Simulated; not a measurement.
# SiH4+ (doublet): B3LYP, r2SCAN0, wB97M-V over a scan of the scale of all distances, 6-31G, part 2 of 3

Gaussian basis; 6-31G, all electrons in the functionals. Earlier steps stand in the parts before.

## Step 15: r2SCAN0, 1.752

Contents of in.yaml:

```yaml
crystal:
  periodic: [false, false, false]
  atoms:
    - {symbol: Si, position_ang: [0.000000, 0.000000, 0.000000]}
    - {symbol: H, position_ang: [-0.019563, 1.911185, 1.898781]}
    - {symbol: H, position_ang: [-0.029509, -1.898869, 1.910970]}
    - {symbol: H, position_ang: [0.029509, 1.898869, -1.910970]}
    - {symbol: H, position_ang: [0.019563, -1.911185, -1.898781]}
basis:
  gaussian: {orbitals: 6-31G}
total_charge: 1
magnetization: {spin_polarized: true, initial_magnetization: 1}
hamiltonian: {xc: {name: r2SCAN0}}
```

Command:

```
$ dft run in.yaml --threads 1 --pin off --events-out ev --progress --plain --max-ram 2393MiB
```

What it wrote, shortened:

```text
Functional definition: r2SCAN0
  name "r2SCAN0"
  cite "Bursch, Neugebauer, Ehlert & Grimme, J. Chem. Phys. 156, 134105 (2022) doi:10.1063/5.0086040"
  cite "Furness, Kaplan, Ning, Perdew & Sun, J. Phys. Chem. Lett. 11, 8208 (2020) doi:10.1021/acs.jpclett.0c02405"
  cite "Furness, Kaplan, Ning, Perdew & Sun, J. Phys. Chem. Lett. 11, 9248 (2020) doi:10.1021/acs.jpclett.0c03077"
  parent r2scan
[...]
268 factors; integrals over basis functions are off by at most 1.3e-4 eV
[...]
mean field -7920.25426627 eV, -291.0639757442 hartree, gradient 5.8e-6 eV, S^2 2.149219; 10 other end points of the search recorded, 0 dependent functions left out
reference -7920.25427485 eV, -291.0639760597 hartree; 9, 8 occupied and 12, 13 virtual orbitals, 268 factors
Total energy: -7920.25427485 eV, -291.0639760597 hartree
```

Wall time 3 s (1 thread of AMD EPYC 9R45, shared host).

From the report: ⟨S²⟩ of the determinant 2.149 (pure doublet: 0.75). The determinant is far from a pure spin state, so its energy mixes those of several spin states (harmless only where they are near-degenerate, as at dissociation).

From 1.000: +6.957 eV.

## Step 16: r2SCAN0, 1.990

Contents of in.yaml:

```yaml
crystal:
  periodic: [false, false, false]
  atoms:
    - {symbol: Si, position_ang: [0.000000, 0.000000, 0.000000]}
    - {symbol: H, position_ang: [-0.022220, 2.170810, 2.156721]}
    - {symbol: H, position_ang: [-0.033518, -2.156821, 2.170565]}
    - {symbol: H, position_ang: [0.033518, 2.156821, -2.170565]}
    - {symbol: H, position_ang: [0.022220, -2.170810, -2.156721]}
basis:
  gaussian: {orbitals: 6-31G}
total_charge: 1
magnetization: {spin_polarized: true, initial_magnetization: 1}
hamiltonian: {xc: {name: r2SCAN0}}
```

The command is unchanged.

What it wrote, shortened:

```text
Functional definition: r2SCAN0
  name "r2SCAN0"
  cite "Bursch, Neugebauer, Ehlert & Grimme, J. Chem. Phys. 156, 134105 (2022) doi:10.1063/5.0086040"
  cite "Furness, Kaplan, Ning, Perdew & Sun, J. Phys. Chem. Lett. 11, 8208 (2020) doi:10.1021/acs.jpclett.0c02405"
  cite "Furness, Kaplan, Ning, Perdew & Sun, J. Phys. Chem. Lett. 11, 9248 (2020) doi:10.1021/acs.jpclett.0c03077"
  parent r2scan
[...]
268 factors; integrals over basis functions are off by at most 2.3e-4 eV
[...]
mean field -7919.50100423 eV, -291.0362938749 hartree, gradient 2.3e-6 eV, S^2 2.451730; 17 other end points of the search recorded, 0 dependent functions left out
reference -7919.50101360 eV, -291.0362942191 hartree; 9, 8 occupied and 12, 13 virtual orbitals, 268 factors
Total energy: -7919.50101360 eV, -291.0362942191 hartree
```

Run time: 4.5 s. Hardware: 1 thread of AMD EPYC 9R45, shared host.

From the report: ⟨S²⟩ of the determinant 2.452 (pure doublet: 0.75). The determinant is far from a pure spin state, so its energy mixes those of several spin states (harmless only where they are near-degenerate, as at dissociation).

From 1.000: +7.710 eV.

## Step 17: r2SCAN0, 2.432

Contents of in.yaml:

```yaml
crystal:
  periodic: [false, false, false]
  atoms:
    - {symbol: Si, position_ang: [0.000000, 0.000000, 0.000000]}
    - {symbol: H, position_ang: [-0.027156, 2.652969, 2.635751]}
    - {symbol: H, position_ang: [-0.040962, -2.635873, 2.652670]}
    - {symbol: H, position_ang: [0.040962, 2.635873, -2.652670]}
    - {symbol: H, position_ang: [0.027156, -2.652969, -2.635751]}
basis:
  gaussian: {orbitals: 6-31G}
total_charge: 1
magnetization: {spin_polarized: true, initial_magnetization: 1}
hamiltonian: {xc: {name: r2SCAN0}}
```

Launched as before.

What it wrote, shortened:

```text
Functional definition: r2SCAN0
  name "r2SCAN0"
  cite "Bursch, Neugebauer, Ehlert & Grimme, J. Chem. Phys. 156, 134105 (2022) doi:10.1063/5.0086040"
  cite "Furness, Kaplan, Ning, Perdew & Sun, J. Phys. Chem. Lett. 11, 8208 (2020) doi:10.1021/acs.jpclett.0c02405"
  cite "Furness, Kaplan, Ning, Perdew & Sun, J. Phys. Chem. Lett. 11, 9248 (2020) doi:10.1021/acs.jpclett.0c03077"
  parent r2scan
[...]
272 factors; integrals over basis functions are off by at most 1.8e-4 eV
[...]
mean field -7918.91410809 eV, -291.0147258394 hartree, gradient 3.3e-6 eV, S^2 2.694236; 24 other end points of the search recorded, 0 dependent functions left out
reference -7918.91411895 eV, -291.0147262385 hartree; 9, 8 occupied and 12, 13 virtual orbitals, 272 factors
Total energy: -7918.91411895 eV, -291.0147262385 hartree
```

Run time: 13 s. Hardware: 1 thread of AMD EPYC 9R45, shared host.

From the report: ⟨S²⟩ of the determinant 2.694 (pure doublet: 0.75). The determinant is far from a pure spin state, so its energy mixes those of several spin states (harmless only where they are near-degenerate, as at dissociation).

From 1.000: +8.297 eV.

## Step 18: wB97M-V, 0.876

Contents of in.yaml:

```yaml
crystal:
  periodic: [false, false, false]
  atoms:
    - {symbol: Si, position_ang: [0.000000, 0.000000, 0.000000]}
    - {symbol: H, position_ang: [-0.009781, 0.955593, 0.949391]}
    - {symbol: H, position_ang: [-0.014754, -0.949435, 0.955485]}
    - {symbol: H, position_ang: [0.014754, 0.949435, -0.955485]}
    - {symbol: H, position_ang: [0.009781, -0.955593, -0.949391]}
basis:
  gaussian: {orbitals: 6-31G}
total_charge: 1
magnetization: {spin_polarized: true, initial_magnetization: 1}
hamiltonian: {xc: {name: wB97M-V}}
output: {orbitals: {seedname: orbitals}}
```

Launched as before.

What it wrote, shortened:

```text
Functional definition: wB97M-V
  name "wB97M-V"
  cite "Mardirossian & Head-Gordon, J. Chem. Phys. 144, 214110 (2016) doi:10.1063/1.4952647"
  cite "Becke, J. Chem. Phys. 107, 8554 (1997) doi:10.1063/1.475007"
  cite "Vydrov & Van Voorhis, J. Chem. Phys. 133, 244103 (2010) doi:10.1063/1.3521275"
  # Of w^i u^j: cxij and so on, Table III.
[...]
  gx(w, u) = 1 - cx + cx01*u + cx10*w
[...]
268 factors; integrals over basis functions are off by at most 1.5e-4 eV
116 factors; integrals over basis functions are off by at most 2.3e-6 eV
[...]
mean field -7925.40954150 eV, -291.2534286146 hartree, gradient 6.4e-5 eV, S^2 0.756741; 1 other end points of the search recorded, 0 dependent functions left out
reference -7925.40957356 eV, -291.2534297929 hartree; 9, 8 occupied and 12, 13 virtual orbitals, 268 factors
Total energy: -7925.40957356 eV, -291.2534297929 hartree
```

Wall time 1.2 s (1 thread of AMD EPYC 9R45, shared host).

From the report: ⟨S²⟩ of the determinant 0.757 (pure doublet: 0.75).

## Step 19: wB97M-V, 1.000

Contents of in.yaml:

```yaml
crystal:
  periodic: [false, false, false]
  atoms:
    - {symbol: Si, position_ang: [0.000000, 0.000000, 0.000000]}
    - {symbol: H, position_ang: [-0.011166, 1.090859, 1.083779]}
    - {symbol: H, position_ang: [-0.016843, -1.083830, 1.090736]}
    - {symbol: H, position_ang: [0.016843, 1.083830, -1.090736]}
    - {symbol: H, position_ang: [0.011166, -1.090859, -1.083779]}
basis:
  gaussian: {orbitals: 6-31G}
total_charge: 1
magnetization: {spin_polarized: true, initial_magnetization: 1}
hamiltonian: {xc: {name: wB97M-V}}
output: {forces: true, orbitals: {seedname: orbitals}}
```

Launched as before.

What it wrote:

```text
Functional definition: wB97M-V
  name "wB97M-V"
  cite "Mardirossian & Head-Gordon, J. Chem. Phys. 144, 214110 (2016) doi:10.1063/1.4952647"
  cite "Becke, J. Chem. Phys. 107, 8554 (1997) doi:10.1063/1.475007"
  cite "Vydrov & Van Voorhis, J. Chem. Phys. 133, 244103 (2010) doi:10.1063/1.3521275"
  # Of w^i u^j: cxij and so on, Table III.
  parameter omega = 0.3/bohr
  parameter cx = 0.15
  parameter cx01 = 1.007
  parameter cx10 = 0.259
  parameter css00 = 0.443
  parameter css04 = -1.437
  parameter css10 = -4.535
  parameter css20 = -3.390
  parameter css43 = 4.278
  parameter cos00 = 1.000
  parameter cos10 = 1.358
  parameter cos20 = 2.924
  parameter cos21 = -8.812
  parameter cos60 = -1.390
  parameter cos61 = 9.142
  parameter b = 6.0
  parameter c = 0.01
  gx(w, u) = 1 - cx + cx01*u + cx10*w
  gss(w, u) = css00 + css04*u^4 + css10*w + css20*w^2 + css43*w^4*u^3
  gos(w, u) = cos00 + cos10*w + (cos20 + cos21*u)*w^2 + (cos60 + cos61*u)*w^6
  exchange = spin_sum(e_x_unif_sr(omega)*gx(b97_w, b97_u_x)) + cx*exact_x_sr(omega) + exact_x_lr(omega)
  correlation = spin_sum(e_c_pw_mod_same_spin*gss(b97_w, b97_u_same))
      + integral(e_c_pw_mod_opposite_spin*gos(b97_w_opposite, b97_u_opposite)) + vv10(b, c)
268 factors; integrals over basis functions are off by at most 2.0e-4 eV
116 factors; integrals over basis functions are off by at most 3.4e-6 eV
mean field evaluation 1: about -7926.9127 eV, gradient 3.6e0 eV
mean field evaluation 2: about -7927.0340 eV, gradient 9.6e-1 eV
mean field evaluation 4: about -7927.0855 eV, gradient 3.7e-1 eV
mean field evaluation 8: about -7927.0873 eV, gradient 7.1e-4 eV
mean field evaluation 16: about -7927.0873 eV, gradient 7.5e-5 eV
mean field -7927.08730852 eV, -291.3150854152 hartree, gradient 7.5e-5 eV, S^2 0.762256; 1 other end points of the search recorded, 0 dependent functions left out
the calculation of the forces begins
reference -7927.08734116 eV, -291.3150866149 hartree; 9, 8 occupied and 12, 13 virtual orbitals, 268 factors
Total energy: -7927.08734116 eV, -291.3150866149 hartree
Atom 0 at     0.000000     0.000000     0.000000 Å, force     0.000000     0.000000    -0.000000 eV/Å
Atom 1 at    -0.011166     1.090859     1.083779 Å, force    -0.001911     0.186733     0.185521 eV/Å
Atom 2 at    -0.016843    -1.083830     1.090736 Å, force    -0.002883    -0.185527     0.186709 eV/Å
Atom 3 at     0.016843     1.083830    -1.090736 Å, force     0.002883     0.185527    -0.186709 eV/Å
Atom 4 at     0.011166    -1.090859    -1.083779 Å, force     0.001911    -0.186733    -0.185521 eV/Å
Dipole moment:    -0.000000     0.000000    -0.000000 e Å
```

Wall time 1.4 s (1 thread of AMD EPYC 9R45, shared host).

From the report: ⟨S²⟩ of the determinant 0.762 (pure doublet: 0.75).

## Step 20: wB97M-V, 1.100

Contents of in.yaml:

```yaml
crystal:
  periodic: [false, false, false]
  atoms:
    - {symbol: Si, position_ang: [0.000000, 0.000000, 0.000000]}
    - {symbol: H, position_ang: [-0.012283, 1.199945, 1.192157]}
    - {symbol: H, position_ang: [-0.018527, -1.192212, 1.199810]}
    - {symbol: H, position_ang: [0.018527, 1.192212, -1.199810]}
    - {symbol: H, position_ang: [0.012283, -1.199945, -1.192157]}
basis:
  gaussian: {orbitals: 6-31G}
total_charge: 1
magnetization: {spin_polarized: true, initial_magnetization: 1}
hamiltonian: {xc: {name: wB97M-V}}
output: {forces: true, orbitals: {seedname: orbitals}}
```

The command is unchanged.

What it wrote:

```text
Functional definition: wB97M-V
  name "wB97M-V"
  cite "Mardirossian & Head-Gordon, J. Chem. Phys. 144, 214110 (2016) doi:10.1063/1.4952647"
  cite "Becke, J. Chem. Phys. 107, 8554 (1997) doi:10.1063/1.475007"
  cite "Vydrov & Van Voorhis, J. Chem. Phys. 133, 244103 (2010) doi:10.1063/1.3521275"
  # Of w^i u^j: cxij and so on, Table III.
  parameter omega = 0.3/bohr
  parameter cx = 0.15
  parameter cx01 = 1.007
  parameter cx10 = 0.259
  parameter css00 = 0.443
  parameter css04 = -1.437
  parameter css10 = -4.535
  parameter css20 = -3.390
  parameter css43 = 4.278
  parameter cos00 = 1.000
  parameter cos10 = 1.358
  parameter cos20 = 2.924
  parameter cos21 = -8.812
  parameter cos60 = -1.390
  parameter cos61 = 9.142
  parameter b = 6.0
  parameter c = 0.01
  gx(w, u) = 1 - cx + cx01*u + cx10*w
  gss(w, u) = css00 + css04*u^4 + css10*w + css20*w^2 + css43*w^4*u^3
  gos(w, u) = cos00 + cos10*w + (cos20 + cos21*u)*w^2 + (cos60 + cos61*u)*w^6
  exchange = spin_sum(e_x_unif_sr(omega)*gx(b97_w, b97_u_x)) + cx*exact_x_sr(omega) + exact_x_lr(omega)
  correlation = spin_sum(e_c_pw_mod_same_spin*gss(b97_w, b97_u_same))
      + integral(e_c_pw_mod_opposite_spin*gos(b97_w_opposite, b97_u_opposite)) + vv10(b, c)
268 factors; integrals over basis functions are off by at most 2.1e-4 eV
116 factors; integrals over basis functions are off by at most 2.4e-6 eV
mean field evaluation 1: about -7926.4932 eV, gradient 3.3e0 eV
mean field evaluation 2: about -7926.6203 eV, gradient 1.1e0 eV
mean field evaluation 4: about -7926.6673 eV, gradient 4.8e-1 eV
mean field evaluation 8: about -7926.6714 eV, gradient 1.5e-3 eV
mean field -7926.67138510 eV, -291.2998005114 hartree, gradient 8.1e-6 eV, S^2 0.770083; 0 other end points of the search recorded, 0 dependent functions left out
the calculation of the forces begins
reference -7926.67141914 eV, -291.2998017627 hartree; 9, 8 occupied and 12, 13 virtual orbitals, 268 factors
Total energy: -7926.67141914 eV, -291.2998017627 hartree
Atom 0 at     0.000000     0.000000     0.000000 Å, force     0.000000    -0.000000     0.000000 eV/Å
Atom 1 at    -0.012283     1.199945     1.192157 Å, force     0.010274    -1.003671    -0.997156 eV/Å
Atom 2 at    -0.018527    -1.192212     1.199810 Å, force     0.015497     0.997203    -1.003558 eV/Å
Atom 3 at     0.018527     1.192212    -1.199810 Å, force    -0.015497    -0.997203     1.003558 eV/Å
Atom 4 at     0.012283    -1.199945    -1.192157 Å, force    -0.010274     1.003671     0.997156 eV/Å
Dipole moment:    -0.000000     0.000000    -0.000000 e Å
```

It took 1.4 s on 1 thread of AMD EPYC 9R45, shared host.

From the report: ⟨S²⟩ of the determinant 0.770 (pure doublet: 0.75).

From 1.000: +0.416 eV.

## Step 21: wB97M-V, 1.296

Contents of in.yaml:

```yaml
crystal:
  periodic: [false, false, false]
  atoms:
    - {symbol: Si, position_ang: [0.000000, 0.000000, 0.000000]}
    - {symbol: H, position_ang: [-0.014471, 1.413753, 1.404578]}
    - {symbol: H, position_ang: [-0.021829, -1.404643, 1.413594]}
    - {symbol: H, position_ang: [0.021829, 1.404643, -1.413594]}
    - {symbol: H, position_ang: [0.014471, -1.413753, -1.404578]}
basis:
  gaussian: {orbitals: 6-31G}
total_charge: 1
magnetization: {spin_polarized: true, initial_magnetization: 1}
hamiltonian: {xc: {name: wB97M-V}}
output: {orbitals: {seedname: orbitals}}
```

The command is unchanged.

What it wrote:

```text
Functional definition: wB97M-V
  name "wB97M-V"
  cite "Mardirossian & Head-Gordon, J. Chem. Phys. 144, 214110 (2016) doi:10.1063/1.4952647"
  cite "Becke, J. Chem. Phys. 107, 8554 (1997) doi:10.1063/1.475007"
  cite "Vydrov & Van Voorhis, J. Chem. Phys. 133, 244103 (2010) doi:10.1063/1.3521275"
  # Of w^i u^j: cxij and so on, Table III.
  parameter omega = 0.3/bohr
  parameter cx = 0.15
  parameter cx01 = 1.007
  parameter cx10 = 0.259
  parameter css00 = 0.443
  parameter css04 = -1.437
  parameter css10 = -4.535
  parameter css20 = -3.390
  parameter css43 = 4.278
  parameter cos00 = 1.000
  parameter cos10 = 1.358
  parameter cos20 = 2.924
  parameter cos21 = -8.812
  parameter cos60 = -1.390
  parameter cos61 = 9.142
  parameter b = 6.0
  parameter c = 0.01
  gx(w, u) = 1 - cx + cx01*u + cx10*w
  gss(w, u) = css00 + css04*u^4 + css10*w + css20*w^2 + css43*w^4*u^3
  gos(w, u) = cos00 + cos10*w + (cos20 + cos21*u)*w^2 + (cos60 + cos61*u)*w^6
  exchange = spin_sum(e_x_unif_sr(omega)*gx(b97_w, b97_u_x)) + cx*exact_x_sr(omega) + exact_x_lr(omega)
  correlation = spin_sum(e_c_pw_mod_same_spin*gss(b97_w, b97_u_same))
      + integral(e_c_pw_mod_opposite_spin*gos(b97_w_opposite, b97_u_opposite)) + vv10(b, c)
268 factors; integrals over basis functions are off by at most 2.1e-4 eV
116 factors; integrals over basis functions are off by at most 3.3e-6 eV
mean field evaluation 1: about -7923.9395 eV, gradient 3.0e0 eV
mean field evaluation 2: about -7924.0950 eV, gradient 1.4e0 eV
mean field evaluation 4: about -7924.1513 eV, gradient 7.5e-1 eV
mean field evaluation 8: about -7924.1683 eV, gradient 4.9e-3 eV
mean field -7924.16827198 eV, -291.2078128011 hartree, gradient 3.0e-5 eV, S^2 0.803898; 0 other end points of the search recorded, 0 dependent functions left out
reference -7924.16830758 eV, -291.2078141095 hartree; 9, 8 occupied and 12, 13 virtual orbitals, 268 factors
Total energy: -7924.16830758 eV, -291.2078141095 hartree
```

It took 1.3 s on 1 thread of AMD EPYC 9R45, shared host.

From the report: ⟨S²⟩ of the determinant 0.804 (pure doublet: 0.75).

From 1.000: +2.919 eV.

## Step 22: wB97M-V, 1.470

Contents of in.yaml:

```yaml
crystal:
  periodic: [false, false, false]
  atoms:
    - {symbol: Si, position_ang: [0.000000, 0.000000, 0.000000]}
    - {symbol: H, position_ang: [-0.016414, 1.603563, 1.593155]}
    - {symbol: H, position_ang: [-0.024759, -1.593229, 1.603382]}
    - {symbol: H, position_ang: [0.024759, 1.593229, -1.603382]}
    - {symbol: H, position_ang: [0.016414, -1.603563, -1.593155]}
basis:
  gaussian: {orbitals: 6-31G}
total_charge: 1
magnetization: {spin_polarized: true, initial_magnetization: 1}
hamiltonian: {xc: {name: wB97M-V}}
output: {forces: true, orbitals: {seedname: orbitals}}
```

Same command.

What it wrote:

```text
Functional definition: wB97M-V
  name "wB97M-V"
  cite "Mardirossian & Head-Gordon, J. Chem. Phys. 144, 214110 (2016) doi:10.1063/1.4952647"
  cite "Becke, J. Chem. Phys. 107, 8554 (1997) doi:10.1063/1.475007"
  cite "Vydrov & Van Voorhis, J. Chem. Phys. 133, 244103 (2010) doi:10.1063/1.3521275"
  # Of w^i u^j: cxij and so on, Table III.
  parameter omega = 0.3/bohr
  parameter cx = 0.15
  parameter cx01 = 1.007
  parameter cx10 = 0.259
  parameter css00 = 0.443
  parameter css04 = -1.437
  parameter css10 = -4.535
  parameter css20 = -3.390
  parameter css43 = 4.278
  parameter cos00 = 1.000
  parameter cos10 = 1.358
  parameter cos20 = 2.924
  parameter cos21 = -8.812
  parameter cos60 = -1.390
  parameter cos61 = 9.142
  parameter b = 6.0
  parameter c = 0.01
  gx(w, u) = 1 - cx + cx01*u + cx10*w
  gss(w, u) = css00 + css04*u^4 + css10*w + css20*w^2 + css43*w^4*u^3
  gos(w, u) = cos00 + cos10*w + (cos20 + cos21*u)*w^2 + (cos60 + cos61*u)*w^6
  exchange = spin_sum(e_x_unif_sr(omega)*gx(b97_w, b97_u_x)) + cx*exact_x_sr(omega) + exact_x_lr(omega)
  correlation = spin_sum(e_c_pw_mod_same_spin*gss(b97_w, b97_u_same))
      + integral(e_c_pw_mod_opposite_spin*gos(b97_w_opposite, b97_u_opposite)) + vv10(b, c)
268 factors; integrals over basis functions are off by at most 1.7e-4 eV
116 factors; integrals over basis functions are off by at most 4.5e-6 eV
mean field evaluation 1: about -7921.3121 eV, gradient 2.9e0 eV
mean field evaluation 2: about -7921.4990 eV, gradient 1.6e0 eV
mean field evaluation 4: about -7921.6131 eV, gradient 4.0e-1 eV
mean field evaluation 8: about -7921.6323 eV, gradient 7.9e-3 eV
mean field evaluation 16: about -7921.6323 eV, gradient 3.1e-5 eV
mean field evaluation 32: about -7921.0459 eV, gradient 4.2e0 eV
mean field -7921.63363718 eV, -291.1146666902 hartree, gradient 1.7e-6 eV, S^2 1.237773; 6 other end points of the search recorded, 0 dependent functions left out
the calculation of the forces begins
reference -7921.63367308 eV, -291.1146680095 hartree; 9, 8 occupied and 12, 13 virtual orbitals, 268 factors
WARN: the results are in doubt because the forces break the atoms' symmetry
Total energy: -7921.63367308 eV, -291.1146680095 hartree
Atom 0 at     0.000000     0.000000     0.000000 Å, force     0.017920     1.153136    -1.160485 eV/Å
Atom 1 at    -0.016414     1.603563     1.593155 Å, force     0.010265    -1.469617    -1.089380 eV/Å
Atom 2 at    -0.024759    -1.593229     1.603382 Å, force     0.012823     0.825159    -0.830417 eV/Å
Atom 3 at     0.024759     1.593229    -1.603382 Å, force    -0.024982    -1.607574     1.617819 eV/Å
Atom 4 at     0.016414    -1.603563    -1.593155 Å, force    -0.016026     1.098896     1.462463 eV/Å
Dipole moment:    -0.001093    -0.070326     0.070774 e Å
In doubt: the forces break the atoms' symmetry
```

It took 3.9 s on 1 thread of AMD EPYC 9R45, shared host.

From the report: ⟨S²⟩ of the determinant 1.238 (pure doublet: 0.75). Mind the lines of doubt at the end of the log.

From 1.000: +5.454 eV.

(Continued in part 3 of 3.)
